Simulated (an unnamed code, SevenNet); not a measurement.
For spinel CdIn2S4, the machine-learned potential SevenNet-0 (trained on PBE and PBE+U data) gives:

```
Quantity               Value
------------------  --------
lattice constant a  11.027 Å
bulk modulus        61.7 GPa
```

What does r²SCAN in the unnamed code (PAW) give for the same quantities?


- lattice constant a: 10.917 Å (shrinks by 1.0 %)
- bulk modulus: 73.6 GPa (goes up by 19 %)

For comparison: lattice constant a 10.838 Å (measured, temperature not stated, no zero-point or thermal correction; as tabulated in Krasnenko and Brik (2014), arXiv:1310.3228); bulk modulus 78 GPa (measured, temperature not stated, not corrected to a static lattice, high-pressure X-ray diffraction (their note d); as tabulated in Krasnenko and Brik (2014), arXiv:1310.3228).

Changes are worked out from the printed values.

Unless a cell is named, each level is at its own relaxed cell (SevenNet-0 23.94, r²SCAN 23.24 Å³/atom).

The unnamed code's density-functional and Hartree–Fock values are scalar-relativistic unless marked +SOC, with PAW data made under PBE.

The unnamed code is a first-principles code.
